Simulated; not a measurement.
# LiH2+ (triplet): PBE, r2SCAN, PBE0, B3LYP over a scan of the scale of all distances, cc-pVQZ

How well do these functionals follow the top wave-function level for LiH2+ (triplet) over a scan of the scale of all distances?

Method: cc-pVQZ, all electrons in the functionals; program: unnamed code, Gaussian basis.

The runs, in order: PBE, r2SCAN, PBE0, B3LYP, at 0.875; 1.000; 1.140; 1.287; 1.524; 1.731; 1.986; 2.409.

22 further runs of the same task are left out: 20 that didn't finish, 2 set aside as unsound or not needed. Runs told in other sessions of the task aren't counted.

### 1 What is computed

The geometry derives from a PBE0/def2-TZVP stationary point (not a proven minimum). All distances are scaled together.

3 atoms, charge 1, spin multiplicity 3.

Atoms are counted from 1 here; the program's logs count them from 0.

No contacts short enough for the rule that draws bonds.

No dispersion term is added. B3LYP takes the VWN-RPA correlation.

The geometry shown and the zero of energy belong to the point 1.000. The yardstick, UCCSD(T), and other wave-function levels (R restricted, U unrestricted, valence and pair active spaces) come from earlier runs.

### 2 PBE, 0.875

File in.yaml:

```yaml
crystal:
  periodic: [false, false, false]
  atoms:
    - {symbol: Li, position_ang: [0.000000, 0.000000, 0.000000]}
    - {symbol: H, position_ang: [0.000000, 0.000000, -1.988561]}
    - {symbol: H, position_ang: [0.000000, 0.000000, 1.988561]}
basis:
  gaussian: {orbitals: cc-pVQZ}
total_charge: 1
magnetization: {spin_polarized: true, initial_magnetization: 2}
hamiltonian: {xc: {name: PBE}}
output: {orbitals: {seedname: orbitals}}
```

On the command line:

```
dft run in.yaml --threads 1 --pin off --events-out ev --progress --plain --max-ram 2393MiB
```

The program printed:

```text
Functional definition: PBE
  name "PBE"
  cite "Perdew, Burke & Ernzerhof, Phys. Rev. Lett. 77, 3865 (1996) doi:10.1103/PhysRevLett.77.3865"
  parent pbe
  parameter kappa = 0.804
  parameter beta = 0.06672455060314922
  exchange = pbe_x(kappa = kappa, mu = beta*pi^2/3)
  correlation = pbe_c(beta = beta)
284 factors; their error is unknown
mean field evaluation 1: about -224.8401 eV, gradient 3.1e0 eV
mean field evaluation 2: about -224.9444 eV, gradient 5.9e-1 eV
mean field evaluation 4: about -224.9401 eV, gradient 8.0e-2 eV
mean field evaluation 8: about -224.9401 eV, gradient 4.1e-5 eV
mean field -224.94010479 eV, -8.2663963811 hartree, gradient 4.1e-5 eV, S^2 2.000002; 0 other end points of the search recorded, 0 dependent functions left out
reference -224.94015195 eV, -8.2663981143 hartree; 3, 1 occupied and 112, 114 virtual orbitals, 284 factors
Total energy: -224.94015195 eV, -8.2663981143 hartree
```

Wall time 1.1 s (1 thread of Arm Neoverse V2, shared host).

From the report: ⟨S²⟩ of the determinant 2.000 (pure triplet: 2.00).

### 3 PBE, 1.000

File in.yaml:

```yaml
crystal:
  periodic: [false, false, false]
  atoms:
    - {symbol: Li, position_ang: [0.000000, 0.000000, 0.000000]}
    - {symbol: H, position_ang: [0.000000, 0.000000, -2.272641]}
    - {symbol: H, position_ang: [0.000000, 0.000000, 2.272641]}
basis:
  gaussian: {orbitals: cc-pVQZ}
total_charge: 1
magnetization: {spin_polarized: true, initial_magnetization: 2}
hamiltonian: {xc: {name: PBE}}
output: {orbitals: {seedname: orbitals}}
```

Launched as before.

The program printed (excerpt; [...] marks lines left out):

```text
Functional definition: PBE
  name "PBE"
  cite "Perdew, Burke & Ernzerhof, Phys. Rev. Lett. 77, 3865 (1996) doi:10.1103/PhysRevLett.77.3865"
  parent pbe
[...]
284 factors; their error is unknown
[...]
mean field -224.98725233 eV, -8.2681290211 hartree, gradient 4.9e-5 eV, S^2 2.000001; 0 other end points of the search recorded, 0 dependent functions left out
reference -224.98730073 eV, -8.2681308000 hartree; 3, 1 occupied and 112, 114 virtual orbitals, 284 factors
Total energy: -224.98730073 eV, -8.2681308000 hartree
```

Wall time 1.1 s (1 thread of Arm Neoverse V2, shared host).

From the report: ⟨S²⟩ of the determinant 2.000 (pure triplet: 2.00).

### 4 PBE, 1.140

File in.yaml:

```yaml
crystal:
  periodic: [false, false, false]
  atoms:
    - {symbol: Li, position_ang: [0.000000, 0.000000, 0.000000]}
    - {symbol: H, position_ang: [0.000000, 0.000000, -2.590811]}
    - {symbol: H, position_ang: [0.000000, 0.000000, 2.590811]}
basis:
  gaussian: {orbitals: cc-pVQZ}
total_charge: 1
magnetization: {spin_polarized: true, initial_magnetization: 2}
hamiltonian: {xc: {name: PBE}}
output: {orbitals: {seedname: orbitals}}
```

Launched as before.

The program printed (excerpt; [...] marks lines left out):

```text
Functional definition: PBE
  name "PBE"
  cite "Perdew, Burke & Ernzerhof, Phys. Rev. Lett. 77, 3865 (1996) doi:10.1103/PhysRevLett.77.3865"
  parent pbe
[...]
284 factors; their error is unknown
[...]
mean field -224.93537521 eV, -8.2662225722 hartree, gradient 2.9e-5 eV, S^2 2.000001; 0 other end points of the search recorded, 0 dependent functions left out
reference -224.93542636 eV, -8.2662244521 hartree; 3, 1 occupied and 112, 114 virtual orbitals, 284 factors
Total energy: -224.93542636 eV, -8.2662244521 hartree
```

Wall time 1.1 s (1 thread of Arm Neoverse V2, shared host).

From the report: ⟨S²⟩ of the determinant 2.000 (pure triplet: 2.00).

From 1.000: +1.2 kcal/mol.

### 5 PBE, 1.287

File in.yaml:

```yaml
crystal:
  periodic: [false, false, false]
  atoms:
    - {symbol: Li, position_ang: [0.000000, 0.000000, 0.000000]}
    - {symbol: H, position_ang: [0.000000, 0.000000, -2.924889]}
    - {symbol: H, position_ang: [0.000000, 0.000000, 2.924889]}
basis:
  gaussian: {orbitals: cc-pVQZ}
total_charge: 1
magnetization: {spin_polarized: true, initial_magnetization: 2}
hamiltonian: {xc: {name: PBE}}
output: {orbitals: {seedname: orbitals}}
```

Same command.

The program printed (excerpt; [...] marks lines left out):

```text
Functional definition: PBE
  name "PBE"
  cite "Perdew, Burke & Ernzerhof, Phys. Rev. Lett. 77, 3865 (1996) doi:10.1103/PhysRevLett.77.3865"
  parent pbe
[...]
284 factors; their error is unknown
[...]
mean field -224.86005601 eV, -8.2634546428 hartree, gradient 3.6e-5 eV, S^2 2.000001; 0 other end points of the search recorded, 0 dependent functions left out
reference -224.86011050 eV, -8.2634566454 hartree; 3, 1 occupied and 112, 114 virtual orbitals, 284 factors
Total energy: -224.86011050 eV, -8.2634566454 hartree
```

Wall time 0.96 s (1 thread of Arm Neoverse V2, shared host).

From the report: ⟨S²⟩ of the determinant 2.000 (pure triplet: 2.00).

From 1.000: +2.9 kcal/mol.

### 6 PBE, 1.524

File in.yaml:

```yaml
crystal:
  periodic: [false, false, false]
  atoms:
    - {symbol: Li, position_ang: [0.000000, 0.000000, 0.000000]}
    - {symbol: H, position_ang: [0.000000, 0.000000, -3.463505]}
    - {symbol: H, position_ang: [0.000000, 0.000000, 3.463505]}
basis:
  gaussian: {orbitals: cc-pVQZ}
total_charge: 1
magnetization: {spin_polarized: true, initial_magnetization: 2}
hamiltonian: {xc: {name: PBE}}
output: {orbitals: {seedname: orbitals}}
```

Same command.

The program printed (excerpt; [...] marks lines left out):

```text
Functional definition: PBE
  name "PBE"
  cite "Perdew, Burke & Ernzerhof, Phys. Rev. Lett. 77, 3865 (1996) doi:10.1103/PhysRevLett.77.3865"
  parent pbe
[...]
284 factors; their error is unknown
[...]
mean field -224.76511243 eV, -8.2599655306 hartree, gradient 2.3e-5 eV, S^2 2.000000; 0 other end points of the search recorded, 0 dependent functions left out
reference -224.76517518 eV, -8.2599678366 hartree; 3, 1 occupied and 112, 114 virtual orbitals, 284 factors
Total energy: -224.76517518 eV, -8.2599678366 hartree
```

Run time: 0.96 s. Hardware: 1 thread of Arm Neoverse V2, shared host.

From the report: ⟨S²⟩ of the determinant 2.000 (pure triplet: 2.00).

From 1.000: +5.1 kcal/mol.

### 7 PBE, 1.731

File in.yaml:

```yaml
crystal:
  periodic: [false, false, false]
  atoms:
    - {symbol: Li, position_ang: [0.000000, 0.000000, 0.000000]}
    - {symbol: H, position_ang: [0.000000, 0.000000, -3.933942]}
    - {symbol: H, position_ang: [0.000000, 0.000000, 3.933942]}
basis:
  gaussian: {orbitals: cc-pVQZ}
total_charge: 1
magnetization: {spin_polarized: true, initial_magnetization: 2}
hamiltonian: {xc: {name: PBE}}
output: {orbitals: {seedname: orbitals}}
```

The command is unchanged.

The program printed (excerpt; [...] marks lines left out):

```text
Functional definition: PBE
  name "PBE"
  cite "Perdew, Burke & Ernzerhof, Phys. Rev. Lett. 77, 3865 (1996) doi:10.1103/PhysRevLett.77.3865"
  parent pbe
[...]
284 factors; their error is unknown
[...]
mean field -224.71609074 eV, -8.2581640167 hartree, gradient 2.3e-5 eV, S^2 2.000000; 0 other end points of the search recorded, 0 dependent functions left out
reference -224.71616243 eV, -8.2581666514 hartree; 3, 1 occupied and 112, 114 virtual orbitals, 284 factors
Total energy: -224.71616243 eV, -8.2581666514 hartree
```

Wall time 0.93 s (1 thread of Arm Neoverse V2, shared host).

From the report: ⟨S²⟩ of the determinant 2.000 (pure triplet: 2.00).

From 1.000: +6.3 kcal/mol.

### 8 PBE, 1.986

File in.yaml:

```yaml
crystal:
  periodic: [false, false, false]
  atoms:
    - {symbol: Li, position_ang: [0.000000, 0.000000, 0.000000]}
    - {symbol: H, position_ang: [0.000000, 0.000000, -4.513465]}
    - {symbol: H, position_ang: [0.000000, 0.000000, 4.513465]}
basis:
  gaussian: {orbitals: cc-pVQZ}
total_charge: 1
magnetization: {spin_polarized: true, initial_magnetization: 2}
hamiltonian: {xc: {name: PBE}}
output: {orbitals: {seedname: orbitals}}
```

Same command.

The program printed (excerpt; [...] marks lines left out):

```text
Functional definition: PBE
  name "PBE"
  cite "Perdew, Burke & Ernzerhof, Phys. Rev. Lett. 77, 3865 (1996) doi:10.1103/PhysRevLett.77.3865"
  parent pbe
[...]
284 factors; their error is unknown
[...]
mean field -224.68355388 eV, -8.2569683090 hartree, gradient 1.9e-5 eV, S^2 2.000000; 0 other end points of the search recorded, 0 dependent functions left out
reference -224.68363891 eV, -8.2569714339 hartree; 3, 1 occupied and 112, 114 virtual orbitals, 284 factors
Total energy: -224.68363891 eV, -8.2569714339 hartree
```

Run time: 0.9 s. Hardware: 1 thread of Arm Neoverse V2, shared host.

From the report: ⟨S²⟩ of the determinant 2.000 (pure triplet: 2.00).

From 1.000: +7.0 kcal/mol.

### 9 PBE, 2.409

File in.yaml:

```yaml
crystal:
  periodic: [false, false, false]
  atoms:
    - {symbol: Li, position_ang: [0.000000, 0.000000, 0.000000]}
    - {symbol: H, position_ang: [0.000000, 0.000000, -5.474792]}
    - {symbol: H, position_ang: [0.000000, 0.000000, 5.474792]}
basis:
  gaussian: {orbitals: cc-pVQZ}
total_charge: 1
magnetization: {spin_polarized: true, initial_magnetization: 2}
hamiltonian: {xc: {name: PBE}}
output: {orbitals: {seedname: orbitals}}
```

Same command.

The program printed (excerpt; [...] marks lines left out):

```text
Functional definition: PBE
  name "PBE"
  cite "Perdew, Burke & Ernzerhof, Phys. Rev. Lett. 77, 3865 (1996) doi:10.1103/PhysRevLett.77.3865"
  parent pbe
[...]
284 factors; their error is unknown
[...]
mean field -224.66139965 eV, -8.2561541560 hartree, gradient 1.5e-5 eV, S^2 2.000000; 0 other end points of the search recorded, 0 dependent functions left out
reference -224.66150640 eV, -8.2561580791 hartree; 3, 1 occupied and 112, 114 virtual orbitals, 284 factors
Total energy: -224.66150640 eV, -8.2561580791 hartree
```

It took 0.75 s on 1 thread of Arm Neoverse V2, shared host.

From the report: ⟨S²⟩ of the determinant 2.000 (pure triplet: 2.00).

From 1.000: +7.5 kcal/mol.

### 10 r2SCAN, 0.875

File in.yaml:

```yaml
crystal:
  periodic: [false, false, false]
  atoms:
    - {symbol: Li, position_ang: [0.000000, 0.000000, 0.000000]}
    - {symbol: H, position_ang: [0.000000, 0.000000, -1.988561]}
    - {symbol: H, position_ang: [0.000000, 0.000000, 1.988561]}
basis:
  gaussian: {orbitals: cc-pVQZ}
total_charge: 1
magnetization: {spin_polarized: true, initial_magnetization: 2}
hamiltonian: {xc: {name: r2SCAN}}
```

Same command.

The program printed (excerpt; [...] marks lines left out):

```text
Functional definition: r2SCAN
  name "r2SCAN"
  cite "Furness, Kaplan, Ning, Perdew & Sun, J. Phys. Chem. Lett. 11, 8208 (2020) doi:10.1021/acs.jpclett.0c02405"
  cite "Furness, Kaplan, Ning, Perdew & Sun, J. Phys. Chem. Lett. 11, 9248 (2020) doi:10.1021/acs.jpclett.0c03077"
  parent r2scan
[...]
284 factors; their error is unknown
[...]
mean field -225.58921661 eV, -8.2902508005 hartree, gradient 4.7e-5 eV, S^2 2.000006; 0 other end points of the search recorded, 0 dependent functions left out
reference -225.58923129 eV, -8.2902513400 hartree; 3, 1 occupied and 112, 114 virtual orbitals, 284 factors
Total energy: -225.58923129 eV, -8.2902513400 hartree
```

It took 1.6 s on 1 thread of Arm Neoverse V2, shared host.

From the report: ⟨S²⟩ of the determinant 2.000 (pure triplet: 2.00).

### 11 r2SCAN, 1.000

File in.yaml:

```yaml
crystal:
  periodic: [false, false, false]
  atoms:
    - {symbol: Li, position_ang: [0.000000, 0.000000, 0.000000]}
    - {symbol: H, position_ang: [0.000000, 0.000000, -2.272641]}
    - {symbol: H, position_ang: [0.000000, 0.000000, 2.272641]}
basis:
  gaussian: {orbitals: cc-pVQZ}
total_charge: 1
magnetization: {spin_polarized: true, initial_magnetization: 2}
hamiltonian: {xc: {name: r2SCAN}}
output: {forces: true}
```

Same command.

The program printed:

```text
Functional definition: r2SCAN
  name "r2SCAN"
  cite "Furness, Kaplan, Ning, Perdew & Sun, J. Phys. Chem. Lett. 11, 8208 (2020) doi:10.1021/acs.jpclett.0c02405"
  cite "Furness, Kaplan, Ning, Perdew & Sun, J. Phys. Chem. Lett. 11, 9248 (2020) doi:10.1021/acs.jpclett.0c03077"
  parent r2scan
  parameter k0 = 0.174
  parameter k1 = 0.065
  parameter a1 = 4.9479
  exchange = r2scan_x(k0 = k0, k1 = k1, a1 = a1)
  correlation = r2scan_c
284 factors; their error is unknown
mean field evaluation 1: about -225.5983 eV, gradient 2.0e0 eV
mean field evaluation 2: about -225.6424 eV, gradient 1.7e-1 eV
mean field evaluation 4: about -225.6351 eV, gradient 4.9e-2 eV
mean field evaluation 8: about -225.6351 eV, gradient 3.2e-5 eV
mean field -225.63509528 eV, -8.2919368105 hartree, gradient 3.2e-5 eV, S^2 2.000002; 0 other end points of the search recorded, 0 dependent functions left out
the calculation of the forces begins
reference -225.63511082 eV, -8.2919373817 hartree; 3, 1 occupied and 112, 114 virtual orbitals, 284 factors
Total energy: -225.63511082 eV, -8.2919373817 hartree
Atom 0 at     0.000000     0.000000     0.000000 Å, force    -0.000000     0.000000    -0.000000 eV/Å
Atom 1 at     0.000000     0.000000    -2.272641 Å, force    -0.000000    -0.000000     0.025403 eV/Å
Atom 2 at     0.000000     0.000000     2.272641 Å, force     0.000000     0.000000    -0.025403 eV/Å
Dipole moment:     0.000000     0.000000     0.000000 e Å
```

Wall time 1.7 s (1 thread of Arm Neoverse V2, shared host).

From the report: ⟨S²⟩ of the determinant 2.000 (pure triplet: 2.00).

### 12 r2SCAN, 1.140

File in.yaml:

```yaml
crystal:
  periodic: [false, false, false]
  atoms:
    - {symbol: Li, position_ang: [0.000000, 0.000000, 0.000000]}
    - {symbol: H, position_ang: [0.000000, 0.000000, -2.590811]}
    - {symbol: H, position_ang: [0.000000, 0.000000, 2.590811]}
basis:
  gaussian: {orbitals: cc-pVQZ}
total_charge: 1
magnetization: {spin_polarized: true, initial_magnetization: 2}
hamiltonian: {xc: {name: r2SCAN}}
```

The command is unchanged.

The program printed (excerpt; [...] marks lines left out):

```text
Functional definition: r2SCAN
  name "r2SCAN"
  cite "Furness, Kaplan, Ning, Perdew & Sun, J. Phys. Chem. Lett. 11, 8208 (2020) doi:10.1021/acs.jpclett.0c02405"
  cite "Furness, Kaplan, Ning, Perdew & Sun, J. Phys. Chem. Lett. 11, 9248 (2020) doi:10.1021/acs.jpclett.0c03077"
  parent r2scan
[...]
284 factors; their error is unknown
[...]
mean field -225.58840934 eV, -8.2902211340 hartree, gradient 5.3e-5 eV, S^2 2.000001; 0 other end points of the search recorded, 0 dependent functions left out
reference -225.58842536 eV, -8.2902217226 hartree; 3, 1 occupied and 112, 114 virtual orbitals, 284 factors
Total energy: -225.58842536 eV, -8.2902217226 hartree
```

It took 1.4 s on 1 thread of Arm Neoverse V2, shared host.

From the report: ⟨S²⟩ of the determinant 2.000 (pure triplet: 2.00).

From 1.000: +1.1 kcal/mol.

### 13 r2SCAN, 1.287

File in.yaml:

```yaml
crystal:
  periodic: [false, false, false]
  atoms:
    - {symbol: Li, position_ang: [0.000000, 0.000000, 0.000000]}
    - {symbol: H, position_ang: [0.000000, 0.000000, -2.924889]}
    - {symbol: H, position_ang: [0.000000, 0.000000, 2.924889]}
basis:
  gaussian: {orbitals: cc-pVQZ}
total_charge: 1
magnetization: {spin_polarized: true, initial_magnetization: 2}
hamiltonian: {xc: {name: r2SCAN}}
output: {forces: true}
```

The command is unchanged.

The program printed:

```text
Functional definition: r2SCAN
  name "r2SCAN"
  cite "Furness, Kaplan, Ning, Perdew & Sun, J. Phys. Chem. Lett. 11, 8208 (2020) doi:10.1021/acs.jpclett.0c02405"
  cite "Furness, Kaplan, Ning, Perdew & Sun, J. Phys. Chem. Lett. 11, 9248 (2020) doi:10.1021/acs.jpclett.0c03077"
  parent r2scan
  parameter k0 = 0.174
  parameter k1 = 0.065
  parameter a1 = 4.9479
  exchange = r2scan_x(k0 = k0, k1 = k1, a1 = a1)
  correlation = r2scan_c
284 factors; their error is unknown
mean field evaluation 1: about -225.4591 eV, gradient 2.3e0 eV
mean field evaluation 2: about -225.5284 eV, gradient 1.8e-1 eV
mean field evaluation 4: about -225.5216 eV, gradient 4.0e-2 eV
mean field evaluation 8: about -225.5217 eV, gradient 5.9e-5 eV
mean field -225.52165158 eV, -8.2877678314 hartree, gradient 6.0e-6 eV, S^2 2.000001; 0 other end points of the search recorded, 0 dependent functions left out
the calculation of the forces begins
reference -225.52166862 eV, -8.2877684577 hartree; 3, 1 occupied and 112, 114 virtual orbitals, 284 factors
Total energy: -225.52166862 eV, -8.2877684577 hartree
Atom 0 at     0.000000     0.000000     0.000000 Å, force    -0.000000     0.000000     0.000000 eV/Å
Atom 1 at     0.000000     0.000000    -2.924889 Å, force     0.000000    -0.000000     0.093710 eV/Å
Atom 2 at     0.000000     0.000000     2.924889 Å, force     0.000000    -0.000000    -0.093710 eV/Å
Dipole moment:     0.000000     0.000000     0.000000 e Å
```

Wall time 1.6 s (1 thread of Arm Neoverse V2, shared host).

From the report: ⟨S²⟩ of the determinant 2.000 (pure triplet: 2.00).

From 1.000: +2.6 kcal/mol.

### 14 r2SCAN, 1.524

File in.yaml:

```yaml
crystal:
  periodic: [false, false, false]
  atoms:
    - {symbol: Li, position_ang: [0.000000, 0.000000, 0.000000]}
    - {symbol: H, position_ang: [0.000000, 0.000000, -3.463505]}
    - {symbol: H, position_ang: [0.000000, 0.000000, 3.463505]}
basis:
  gaussian: {orbitals: cc-pVQZ}
total_charge: 1
magnetization: {spin_polarized: true, initial_magnetization: 2}
hamiltonian: {xc: {name: r2SCAN}}
```

Launched as before.

The program printed (excerpt; [...] marks lines left out):

```text
Functional definition: r2SCAN
  name "r2SCAN"
  cite "Furness, Kaplan, Ning, Perdew & Sun, J. Phys. Chem. Lett. 11, 8208 (2020) doi:10.1021/acs.jpclett.0c02405"
  cite "Furness, Kaplan, Ning, Perdew & Sun, J. Phys. Chem. Lett. 11, 9248 (2020) doi:10.1021/acs.jpclett.0c03077"
  parent r2scan
[...]
284 factors; their error is unknown
[...]
mean field -225.44219456 eV, -8.2848478397 hartree, gradient 2.7e-6 eV, S^2 2.000000; 0 other end points of the search recorded, 0 dependent functions left out
reference -225.44221449 eV, -8.2848485721 hartree; 3, 1 occupied and 112, 114 virtual orbitals, 284 factors
Total energy: -225.44221449 eV, -8.2848485721 hartree
```

Wall time 1.4 s (1 thread of Arm Neoverse V2, shared host).

From the report: ⟨S²⟩ of the determinant 2.000 (pure triplet: 2.00).

From 1.000: +4.4 kcal/mol.

### 15 r2SCAN, 1.731

File in.yaml:

```yaml
crystal:
  periodic: [false, false, false]
  atoms:
    - {symbol: Li, position_ang: [0.000000, 0.000000, 0.000000]}
    - {symbol: H, position_ang: [0.000000, 0.000000, -3.933942]}
    - {symbol: H, position_ang: [0.000000, 0.000000, 3.933942]}
basis:
  gaussian: {orbitals: cc-pVQZ}
total_charge: 1
magnetization: {spin_polarized: true, initial_magnetization: 2}
hamiltonian: {xc: {name: r2SCAN}}
```

The command is unchanged.

The program printed (excerpt; [...] marks lines left out):

```text
Functional definition: r2SCAN
  name "r2SCAN"
  cite "Furness, Kaplan, Ning, Perdew & Sun, J. Phys. Chem. Lett. 11, 8208 (2020) doi:10.1021/acs.jpclett.0c02405"
  cite "Furness, Kaplan, Ning, Perdew & Sun, J. Phys. Chem. Lett. 11, 9248 (2020) doi:10.1021/acs.jpclett.0c03077"
  parent r2scan
[...]
284 factors; their error is unknown
[...]
mean field -225.40350092 eV, -8.2834258747 hartree, gradient 5.5e-6 eV, S^2 2.000000; 0 other end points of the search recorded, 0 dependent functions left out
reference -225.40352350 eV, -8.2834267045 hartree; 3, 1 occupied and 112, 114 virtual orbitals, 284 factors
Total energy: -225.40352350 eV, -8.2834267045 hartree
```

Run time: 1.3 s. Hardware: 1 thread of Arm Neoverse V2, shared host.

From the report: ⟨S²⟩ of the determinant 2.000 (pure triplet: 2.00).

From 1.000: +5.3 kcal/mol.

(Continued in part 2 of 3.)
